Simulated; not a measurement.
# SiCF (doublet): PBE, r2SCAN, PBE0, B3LYP, wB97M-V, B2PLYP, RPA-PBE over vertical spin and charge gaps, cc-pVTZ

How well do these functionals follow the top wave-function level for SiCF (doublet) over vertical spin and charge gaps?

The runs use an electronic-structure code, Gaussian basis; cc-pVTZ, all electrons in the functionals, frozen cores in the correlation of double hybrids and RPA.

The runs, in order: PBE, r2SCAN, PBE0, B3LYP, wB97M-V, B2PLYP, RPA-PBE, at charge 0, doublet; charge 0, quartet; charge 1, singlet; charge 1, triplet.

7 further runs of the same task are left out: 2 for a known fault of the program, 5 set aside as unsound or not needed.

### Step 1. The geometry

The geometry is a PBE0/def2-TZVP stationary point (not a proven minimum).

3 atoms, charge 0, spin multiplicity 2.

Atoms are counted from 1 here; the program's logs count them from 0.

Bond lengths: F1–C2 1.276 Å, C2–Si3 1.687 Å. Angles: F1–C2–Si3 180.0°.

No dispersion term is added; wB97M-V holds VV10 nonlocal correlation. B3LYP takes the VWN-RPA correlation.

The geometry shown and the zero of energy belong to the point charge 0, doublet. The yardstick, UCCSDT(Q), and other wave-function levels (R restricted, U unrestricted, valence and pair active spaces) come from earlier runs.

### Step 2. PBE, charge 0, doublet

The input, in.yaml:

```yaml
crystal:
  periodic: [false, false, false]
  atoms:
    - {symbol: F, position_ang: [0.000000, 0.000000, -1.413044]}
    - {symbol: C, position_ang: [0.000000, 0.000000, -0.136834]}
    - {symbol: Si, position_ang: [0.000000, 0.000000, 1.549877]}
basis:
  gaussian: {orbitals: cc-pVTZ}
magnetization: {spin_polarized: true, initial_magnetization: 1}
hamiltonian: {xc: {name: PBE}}
output: {orbitals: {seedname: orbitals}}
```

Started as:

```sh
> dft run in.yaml --threads 2 --pin off --events-out ev --progress --plain --max-ram 24576MiB --backend cuda --devices 0, --max-vram 18GiB
```

The log of the run, cut to the lines that bear on the results:

```text
Functional definition: PBE
  name "PBE"
  cite "Perdew, Burke & Ernzerhof, Phys. Rev. Lett. 77, 3865 (1996) doi:10.1103/PhysRevLett.77.3865"
  parent pbe
[...]
585 factors; their error is unknown
[...]
mean field -11621.09741946 eV, -427.0674531026 hartree, gradient 4.3e-5 eV, S^2 0.754854; 1 other end points of the search recorded, 0 dependent functions left out
reference -11621.09744165 eV, -427.0674539177 hartree; 15, 14 occupied and 79, 80 virtual orbitals, 585 factors
Total energy: -11621.09744165 eV, -427.0674539177 hartree
```

Wall time 2.6 s (1 × H100 (card shared with other runs) with 2 threads of AMD EPYC 7R13, shared host); peak host memory 0.76 GiB.

From the report: ⟨S²⟩ of the determinant 0.755 (pure doublet: 0.75).

### Step 3. PBE, charge 0, quartet

in.yaml, as its differences from that of step 2:

```diff
@@ -8,3 +8,3 @@
   gaussian: {orbitals: cc-pVTZ}
-magnetization: {spin_polarized: true, initial_magnetization: 1}
+magnetization: {spin_polarized: true, initial_magnetization: 3}
 hamiltonian: {xc: {name: PBE}}
```

The command is unchanged.

The log of the run, cut to the lines that bear on the results:

```text
Functional definition: PBE
  name "PBE"
  cite "Perdew, Burke & Ernzerhof, Phys. Rev. Lett. 77, 3865 (1996) doi:10.1103/PhysRevLett.77.3865"
  parent pbe
[...]
585 factors; their error is unknown
[...]
mean field -11618.13287480 eV, -426.9585080954 hartree, gradient 3.1e-5 eV, S^2 3.766192; 9 other end points of the search recorded, 0 dependent functions left out
reference -11618.13290051 eV, -426.9585090403 hartree; 16, 13 occupied and 78, 81 virtual orbitals, 585 factors
Total energy: -11618.13290051 eV, -426.9585090403 hartree
```

Wall time 10 s (1 × H100 (card shared with other runs) with 2 threads of AMD EPYC 7R13, shared host); peak host memory 0.77 GiB.

From the report: ⟨S²⟩ of the determinant 3.766 (pure quartet: 3.75).

From charge 0, doublet: +68.4 kcal/mol.

### Step 4. PBE, charge 1, singlet

in.yaml, as its differences from that of step 3:

```diff
@@ -8,3 +8,4 @@
   gaussian: {orbitals: cc-pVTZ}
-magnetization: {spin_polarized: true, initial_magnetization: 3}
+total_charge: 1
+magnetization: {spin_polarized: true, initial_magnetization: 0}
 hamiltonian: {xc: {name: PBE}}
```

Started as:

```sh
> dft run in.yaml --threads 1 --pin off --events-out ev --progress --plain --max-ram 4096MiB --backend cpu
```

The log of the run, cut to the lines that bear on the results:

```text
Functional definition: PBE
  name "PBE"
  cite "Perdew, Burke & Ernzerhof, Phys. Rev. Lett. 77, 3865 (1996) doi:10.1103/PhysRevLett.77.3865"
  parent pbe
[...]
585 factors; their error is unknown
[...]
mean field -11612.06077623 eV, -426.7353625889 hartree, gradient 1.9e-5 eV, S^2 1.005115; 9 other end points of the search recorded, 0 dependent functions left out
reference -11612.06080177 eV, -426.7353635275 hartree; 14, 14 occupied and 80, 80 virtual orbitals, 585 factors
Total energy: -11612.06080177 eV, -426.7353635275 hartree
```

It took 7 s on 1 thread of AMD EPYC 7R13, shared host.

From the report: ⟨S²⟩ of the determinant 1.005 (pure singlet: 0.00). The determinant is far from a pure spin state, so its energy mixes those of several spin states (harmless only where they are near-degenerate, as at dissociation).

From charge 0, doublet: +208.4 kcal/mol.

### Step 5. PBE, charge 1, triplet

in.yaml, as its differences from that of step 4:

```diff
@@ -9,3 +9,3 @@
 total_charge: 1
-magnetization: {spin_polarized: true, initial_magnetization: 0}
+magnetization: {spin_polarized: true, initial_magnetization: 2}
 hamiltonian: {xc: {name: PBE}}
```

Started as:

```sh
> dft run in.yaml --threads 2 --pin off --events-out ev --progress --plain --max-ram 24576MiB --backend cuda --devices 0, --max-vram 18GiB
```

The log of the run, cut to the lines that bear on the results:

```text
Functional definition: PBE
  name "PBE"
  cite "Perdew, Burke & Ernzerhof, Phys. Rev. Lett. 77, 3865 (1996) doi:10.1103/PhysRevLett.77.3865"
  parent pbe
[...]
585 factors; their error is unknown
[...]
mean field -11612.34263769 eV, -426.7457208064 hartree, gradient 3.6e-5 eV, S^2 2.009833; 2 other end points of the search recorded, 0 dependent functions left out
reference -11612.34266430 eV, -426.7457217845 hartree; 15, 13 occupied and 79, 81 virtual orbitals, 585 factors
Total energy: -11612.34266430 eV, -426.7457217845 hartree
```

Wall time 7.5 s (1 × H100 (card shared with other runs) with 2 threads of AMD EPYC 7R13, shared host); peak host memory 0.76 GiB.

From the report: ⟨S²⟩ of the determinant 2.010 (pure triplet: 2.00).

From charge 0, doublet: +201.9 kcal/mol.

### Step 6. r2SCAN, charge 0, doublet

The input, in.yaml:

```yaml
crystal:
  periodic: [false, false, false]
  atoms:
    - {symbol: F, position_ang: [0.000000, 0.000000, -1.413044]}
    - {symbol: C, position_ang: [0.000000, 0.000000, -0.136834]}
    - {symbol: Si, position_ang: [0.000000, 0.000000, 1.549877]}
basis:
  gaussian: {orbitals: cc-pVTZ}
magnetization: {spin_polarized: true, initial_magnetization: 1}
hamiltonian: {xc: {name: r2SCAN}}
output: {forces: true}
```

The command is unchanged.

The log of the run:

```text
Functional definition: r2SCAN
  name "r2SCAN"
  cite "Furness, Kaplan, Ning, Perdew & Sun, J. Phys. Chem. Lett. 11, 8208 (2020) doi:10.1021/acs.jpclett.0c02405"
  cite "Furness, Kaplan, Ning, Perdew & Sun, J. Phys. Chem. Lett. 11, 9248 (2020) doi:10.1021/acs.jpclett.0c03077"
  parent r2scan
  parameter k0 = 0.174
  parameter k1 = 0.065
  parameter a1 = 4.9479
  exchange = r2scan_x(k0 = k0, k1 = k1, a1 = a1)
  correlation = r2scan_c
585 factors; their error is unknown
mean field evaluation 1: about -11623.1196 eV, gradient 2.5e1 eV
mean field evaluation 2: about -11606.4892 eV, gradient 5.0e1 eV
mean field evaluation 4: about -11626.2947 eV, gradient 5.9e0 eV
mean field evaluation 8: about -11626.3938 eV, gradient 1.5e-1 eV
mean field evaluation 16: about -11626.3940 eV, gradient 2.1e-4 eV
mean field -11626.39399459 eV, -427.2620986482 hartree, gradient 4.9e-5 eV, S^2 0.761479; 1 other end points of the search recorded, 0 dependent functions left out
the calculation of the forces begins
reference -11626.39400262 eV, -427.2620989435 hartree; 15, 14 occupied and 79, 80 virtual orbitals, 585 factors
Total energy: -11626.39400262 eV, -427.2620989435 hartree
Atom 0 at     0.000000     0.000000    -1.413044 Å, force    -0.000000    -0.000000    -0.328617 eV/Å
Atom 1 at     0.000000     0.000000    -0.136834 Å, force     0.000000     0.000000    -0.153976 eV/Å
Atom 2 at     0.000000     0.000000     1.549877 Å, force    -0.000000    -0.000000     0.482594 eV/Å
Dipole moment:    -0.000000     0.000000    -0.031415 e Å
```

Wall time 3.4 s (1 × H100 (card shared with other runs) with 2 threads of AMD EPYC 7R13, shared host); peak host memory 0.78 GiB.

From the report: ⟨S²⟩ of the determinant 0.761 (pure doublet: 0.75).

### Step 7. r2SCAN, charge 0, quartet

in.yaml, as its differences from that of step 6:

```diff
@@ -8,3 +8,3 @@
   gaussian: {orbitals: cc-pVTZ}
-magnetization: {spin_polarized: true, initial_magnetization: 1}
+magnetization: {spin_polarized: true, initial_magnetization: 3}
 hamiltonian: {xc: {name: r2SCAN}}
```

Launched as before.

The log of the run:

```text
Functional definition: r2SCAN
  name "r2SCAN"
  cite "Furness, Kaplan, Ning, Perdew & Sun, J. Phys. Chem. Lett. 11, 8208 (2020) doi:10.1021/acs.jpclett.0c02405"
  cite "Furness, Kaplan, Ning, Perdew & Sun, J. Phys. Chem. Lett. 11, 9248 (2020) doi:10.1021/acs.jpclett.0c03077"
  parent r2scan
  parameter k0 = 0.174
  parameter k1 = 0.065
  parameter a1 = 4.9479
  exchange = r2scan_x(k0 = k0, k1 = k1, a1 = a1)
  correlation = r2scan_c
585 factors; their error is unknown
mean field evaluation 1: about -11621.5430 eV, gradient 2.0e1 eV
mean field evaluation 2: about -11620.1586 eV, gradient 2.8e1 eV
mean field evaluation 4: about -11623.5948 eV, gradient 1.9e0 eV
mean field evaluation 8: about -11623.5786 eV, gradient 1.4e-1 eV
mean field evaluation 16: about -11623.5787 eV, gradient 1.2e-5 eV
mean field evaluation 32: about -11621.6628 eV, gradient 1.4e0 eV
mean field -11623.57865917 eV, -427.1586369797 hartree, gradient 1.2e-5 eV, S^2 3.784492; 5 other end points of the search recorded, 0 dependent functions left out
the calculation of the forces begins
reference -11623.57866783 eV, -427.1586372982 hartree; 16, 13 occupied and 78, 81 virtual orbitals, 585 factors
Total energy: -11623.57866783 eV, -427.1586372982 hartree
Atom 0 at     0.000000     0.000000    -1.413044 Å, force    -0.000000    -0.000000    -0.565129 eV/Å
Atom 1 at     0.000000     0.000000    -0.136834 Å, force     0.000000     0.000000    -5.576290 eV/Å
Atom 2 at     0.000000     0.000000     1.549877 Å, force    -0.000000    -0.000000     6.141419 eV/Å
Dipole moment:    -0.000000     0.000000    -0.401346 e Å
```

It took 12 s on 1 × H100 (card shared with other runs) with 2 threads of AMD EPYC 7R13, shared host; peak host memory 0.78 GiB.

From the report: ⟨S²⟩ of the determinant 3.784 (pure quartet: 3.75).

From charge 0, doublet: +64.9 kcal/mol.

### Step 8. r2SCAN, charge 1, singlet

in.yaml, as its differences from that of step 7:

```diff
@@ -8,3 +8,4 @@
   gaussian: {orbitals: cc-pVTZ}
-magnetization: {spin_polarized: true, initial_magnetization: 3}
+total_charge: 1
+magnetization: {spin_polarized: true, initial_magnetization: 0}
 hamiltonian: {xc: {name: r2SCAN}}
```

Started as:

```sh
> dft run in.yaml --threads 1 --pin off --events-out ev --progress --plain --max-ram 4096MiB --backend cpu
```

The log of the run:

```text
Functional definition: r2SCAN
  name "r2SCAN"
  cite "Furness, Kaplan, Ning, Perdew & Sun, J. Phys. Chem. Lett. 11, 8208 (2020) doi:10.1021/acs.jpclett.0c02405"
  cite "Furness, Kaplan, Ning, Perdew & Sun, J. Phys. Chem. Lett. 11, 9248 (2020) doi:10.1021/acs.jpclett.0c03077"
  parent r2scan
  parameter k0 = 0.174
  parameter k1 = 0.065
  parameter a1 = 4.9479
  exchange = r2scan_x(k0 = k0, k1 = k1, a1 = a1)
  correlation = r2scan_c
585 factors; their error is unknown
mean field evaluation 1: about -11572.9724 eV, gradient 8.1e1 eV
mean field evaluation 2: about -11005.7467 eV, gradient 2.1e2 eV
mean field evaluation 4: about -11603.2573 eV, gradient 6.4e1 eV
mean field evaluation 8: about -11616.9763 eV, gradient 4.7e0 eV
mean field evaluation 16: about -11617.3811 eV, gradient 7.0e-4 eV
mean field evaluation 32: about -11617.3811 eV, gradient 2.3e-3 eV
mean field evaluation 64: about -11616.8115 eV, gradient 9.8e0 eV
mean field -11617.38112701 eV, -426.9308818739 hartree, gradient 8.2e-5 eV, S^2 1.010731; 4 other end points of the search recorded, 0 dependent functions left out
the calculation of the forces begins
reference -11617.38113598 eV, -426.9308822037 hartree; 14, 14 occupied and 80, 80 virtual orbitals, 585 factors
Total energy: -11617.38113598 eV, -426.9308822037 hartree
Atom 0 at     0.000000     0.000000    -1.413044 Å, force    -0.000000    -0.000000     2.421697 eV/Å
Atom 1 at     0.000000     0.000000    -0.136834 Å, force     0.000000     0.000000    -6.142745 eV/Å
Atom 2 at     0.000000     0.000000     1.549877 Å, force    -0.000000    -0.000000     3.721048 eV/Å
Dipole moment:    -0.000000     0.000000     0.456907 e Å
```

Wall time 11 s (1 thread of AMD EPYC 7R13, shared host).

From the report: ⟨S²⟩ of the determinant 1.011 (pure singlet: 0.00). The determinant is far from a pure spin state, so its energy mixes those of several spin states (harmless only where they are near-degenerate, as at dissociation).

From charge 0, doublet: +207.8 kcal/mol.

### Step 9. r2SCAN, charge 1, triplet

in.yaml, as its differences from that of step 8:

```diff
@@ -9,4 +9,3 @@
 total_charge: 1
-magnetization: {spin_polarized: true, initial_magnetization: 0}
+magnetization: {spin_polarized: true, initial_magnetization: 2}
 hamiltonian: {xc: {name: r2SCAN}}
-output: {forces: true}
```

Started as:

```sh
> dft run in.yaml --threads 2 --pin off --events-out ev --progress --plain --max-ram 24576MiB --backend cuda --devices 0, --max-vram 18GiB
```

The log of the run, cut to the lines that bear on the results:

```text
Functional definition: r2SCAN
  name "r2SCAN"
  cite "Furness, Kaplan, Ning, Perdew & Sun, J. Phys. Chem. Lett. 11, 8208 (2020) doi:10.1021/acs.jpclett.0c02405"
  cite "Furness, Kaplan, Ning, Perdew & Sun, J. Phys. Chem. Lett. 11, 9248 (2020) doi:10.1021/acs.jpclett.0c03077"
  parent r2scan
[...]
585 factors; their error is unknown
[...]
mean field -11617.62898878 eV, -426.9399906260 hartree, gradient 4.1e-5 eV, S^2 2.019542; 2 other end points of the search recorded, 0 dependent functions left out
reference -11617.62899816 eV, -426.9399909707 hartree; 15, 13 occupied and 79, 81 virtual orbitals, 585 factors
Total energy: -11617.62899816 eV, -426.9399909707 hartree
```

Wall time 10 s (1 × H100 (card shared with other runs) with 2 threads of AMD EPYC 7R13, shared host); peak host memory 0.78 GiB.

From the report: ⟨S²⟩ of the determinant 2.020 (pure triplet: 2.00).

From charge 0, doublet: +202.1 kcal/mol.

### Step 10. PBE0, charge 0, doublet

in.yaml, as its differences from that of step 9:

```diff
@@ -8,4 +8,4 @@
   gaussian: {orbitals: cc-pVTZ}
-total_charge: 1
-magnetization: {spin_polarized: true, initial_magnetization: 2}
-hamiltonian: {xc: {name: r2SCAN}}
+magnetization: {spin_polarized: true, initial_magnetization: 1}
+hamiltonian: {xc: {name: PBE0}}
+output: {forces: true, orbitals: {seedname: orbitals}}
```

The command is unchanged.

The log of the run, cut to the lines that bear on the results:

```text
Functional definition: PBE0
  name "PBE0"
  cite "Adamo & Barone, J. Chem. Phys. 110, 6158 (1999) doi:10.1063/1.478522"
  cite "Perdew, Burke & Ernzerhof, Phys. Rev. Lett. 77, 3865 (1996) doi:10.1103/PhysRevLett.77.3865"
  parent pbe
[...]
603 factors; their error is unknown
[...]
mean field -11621.58907218 eV, -427.0855210066 hartree, gradient 1.4e-5 eV, S^2 0.757305; 2 other end points of the search recorded, 0 dependent functions left out
[...]
reference -11621.58908892 eV, -427.0855216216 hartree; 15, 14 occupied and 79, 80 virtual orbitals, 603 factors
Total energy: -11621.58908892 eV, -427.0855216216 hartree
Atom 0 at     0.000000     0.000000    -1.413044 Å, force     0.000000     0.000000    -0.010077 eV/Å
Atom 1 at     0.000000     0.000000    -0.136834 Å, force    -0.000000    -0.000000    -0.172784 eV/Å
Atom 2 at     0.000000     0.000000     1.549877 Å, force     0.000000     0.000000     0.182861 eV/Å
Dipole moment:    -0.000000     0.000000     0.020534 e Å
```

It took 2.2 s on 1 × H100 (card shared with other runs) with 2 threads of AMD EPYC 7R13, shared host; peak host memory 0.79 GiB.

From the report: ⟨S²⟩ of the determinant 0.757 (pure doublet: 0.75).

### Step 11. PBE0, charge 0, quartet

in.yaml, as its differences from that of step 10:

```diff
@@ -8,3 +8,3 @@
   gaussian: {orbitals: cc-pVTZ}
-magnetization: {spin_polarized: true, initial_magnetization: 1}
+magnetization: {spin_polarized: true, initial_magnetization: 3}
 hamiltonian: {xc: {name: PBE0}}
```

Same command.

The log of the run, cut to the lines that bear on the results:

```text
Functional definition: PBE0
  name "PBE0"
  cite "Adamo & Barone, J. Chem. Phys. 110, 6158 (1999) doi:10.1063/1.478522"
  cite "Perdew, Burke & Ernzerhof, Phys. Rev. Lett. 77, 3865 (1996) doi:10.1103/PhysRevLett.77.3865"
  parent pbe
[...]
603 factors; their error is unknown
[...]
mean field -11618.84506761 eV, -426.9846806987 hartree, gradient 4.1e-5 eV, S^2 3.772649; 1 other end points of the search recorded, 0 dependent functions left out
[...]
reference -11618.84508701 eV, -426.9846814117 hartree; 16, 13 occupied and 78, 81 virtual orbitals, 603 factors
Total energy: -11618.84508701 eV, -426.9846814117 hartree
Atom 0 at     0.000000     0.000000    -1.413044 Å, force     0.000000     0.000000    -0.136187 eV/Å
Atom 1 at     0.000000     0.000000    -0.136834 Å, force    -0.000000    -0.000000    -5.876802 eV/Å
Atom 2 at     0.000000     0.000000     1.549877 Å, force     0.000000     0.000000     6.012989 eV/Å
Dipole moment:    -0.000000     0.000000    -0.364846 e Å
```

Run time: 4.2 s. Hardware: 1 × H100 (card shared with other runs) with 2 threads of AMD EPYC 7R13, shared host; peak host memory 0.79 GiB.

From the report: ⟨S²⟩ of the determinant 3.773 (pure quartet: 3.75).

From charge 0, doublet: +63.3 kcal/mol.

### Step 12. PBE0, charge 1, singlet

in.yaml, as its differences from that of step 11:

```diff
@@ -8,3 +8,4 @@
   gaussian: {orbitals: cc-pVTZ}
-magnetization: {spin_polarized: true, initial_magnetization: 3}
+total_charge: 1
+magnetization: {spin_polarized: true, initial_magnetization: 0}
 hamiltonian: {xc: {name: PBE0}}
```

Started as:

```sh
> dft run in.yaml --threads 1 --pin off --events-out ev --progress --plain --max-ram 4096MiB --backend cpu
```

The log of the run, cut to the lines that bear on the results:

```text
Functional definition: PBE0
  name "PBE0"
  cite "Adamo & Barone, J. Chem. Phys. 110, 6158 (1999) doi:10.1063/1.478522"
  cite "Perdew, Burke & Ernzerhof, Phys. Rev. Lett. 77, 3865 (1996) doi:10.1103/PhysRevLett.77.3865"
  parent pbe
[...]
603 factors; their error is unknown
[...]
mean field -11612.55953763 eV, -426.7536917325 hartree, gradient 1.2e-5 eV, S^2 1.006124; 9 other end points of the search recorded, 0 dependent functions left out
[...]
reference -11612.55955683 eV, -426.7536924381 hartree; 14, 14 occupied and 80, 80 virtual orbitals, 603 factors
Total energy: -11612.55955683 eV, -426.7536924381 hartree
Atom 0 at     0.000000     0.000000    -1.413044 Å, force    -0.000000     0.000000     2.842568 eV/Å
Atom 1 at     0.000000     0.000000    -0.136834 Å, force    -0.000000    -0.000000    -6.339336 eV/Å
Atom 2 at     0.000000     0.000000     1.549877 Å, force     0.000000     0.000000     3.496769 eV/Å
Dipole moment:    -0.000000     0.000000     0.509659 e Å
```

It took 12 s on 1 thread of AMD EPYC 7R13, shared host.

From the report: ⟨S²⟩ of the determinant 1.006 (pure singlet: 0.00). The determinant is far from a pure spin state, so its energy mixes those of several spin states (harmless only where they are near-degenerate, as at dissociation).

From charge 0, doublet: +208.2 kcal/mol.

### Step 13. PBE0, charge 1, triplet

in.yaml, as its differences from that of step 12:

```diff
@@ -9,4 +9,4 @@
 total_charge: 1
-magnetization: {spin_polarized: true, initial_magnetization: 0}
+magnetization: {spin_polarized: true, initial_magnetization: 2}
 hamiltonian: {xc: {name: PBE0}}
-output: {forces: true, orbitals: {seedname: orbitals}}
+output: {orbitals: {seedname: orbitals}}
```

Started as:

```sh
> dft run in.yaml --threads 2 --pin off --events-out ev --progress --plain --max-ram 24576MiB --backend cuda --devices 0, --max-vram 18GiB
```

The log of the run, cut to the lines that bear on the results:

```text
Functional definition: PBE0
  name "PBE0"
  cite "Adamo & Barone, J. Chem. Phys. 110, 6158 (1999) doi:10.1063/1.478522"
  cite "Perdew, Burke & Ernzerhof, Phys. Rev. Lett. 77, 3865 (1996) doi:10.1103/PhysRevLett.77.3865"
  parent pbe
[...]
603 factors; their error is unknown
[...]
mean field -11612.87336606 eV, -426.7652247144 hartree, gradient 3.5e-5 eV, S^2 2.011589; 2 other end points of the search recorded, 0 dependent functions left out
reference -11612.87338611 eV, -426.7652254513 hartree; 15, 13 occupied and 79, 81 virtual orbitals, 603 factors
Total energy: -11612.87338611 eV, -426.7652254513 hartree
```

It took 13 s on 1 × H100 (card shared with other runs) with 2 threads of AMD EPYC 7R13, shared host; peak host memory 0.78 GiB.

From the report: ⟨S²⟩ of the determinant 2.012 (pure triplet: 2.00).

From charge 0, doublet: +201.0 kcal/mol.

### Step 14. B3LYP, charge 0, doublet

in.yaml, as its differences from that of step 13:

```diff
@@ -8,5 +8,3 @@
   gaussian: {orbitals: cc-pVTZ}
-total_charge: 1
-magnetization: {spin_polarized: true, initial_magnetization: 2}
-hamiltonian: {xc: {name: PBE0}}
-output: {orbitals: {seedname: orbitals}}
+magnetization: {spin_polarized: true, initial_magnetization: 1}
+hamiltonian: {xc: {name: B3LYP}}
```

Launched as before.

The log of the run, cut to the lines that bear on the results:

```text
Functional definition: B3LYP
  name "B3LYP"
  cite "Stephens, Devlin, Chabalowski & Frisch, J. Phys. Chem. 98, 11623 (1994) doi:10.1021/j100096a001"
  cite "Becke, Phys. Rev. A 38, 3098 (1988) doi:10.1103/PhysRevA.38.3098"
  cite "Lee, Yang & Parr, Phys. Rev. B 37, 785 (1988) doi:10.1103/PhysRevB.37.785"
  cite "Vosko, Wilk & Nusair, Can. J. Phys. 58, 1200 (1980) doi:10.1139/p80-159"
[...]
594 factors; their error is unknown
[...]
mean field -11629.34733177 eV, -427.3706317878 hartree, gradient 2.8e-5 eV, S^2 0.755498; 0 other end points of the search recorded, 0 dependent functions left out
reference -11629.34748980 eV, -427.3706375953 hartree; 15, 14 occupied and 79, 80 virtual orbitals, 594 factors
Total energy: -11629.34748980 eV, -427.3706375953 hartree
```

Wall time 4.3 s (1 × H100 (card shared with other runs) with 2 threads of AMD EPYC 7R13, shared host); peak host memory 0.78 GiB.

From the report: ⟨S²⟩ of the determinant 0.755 (pure doublet: 0.75).

(Part 1 of 3 ends here.)
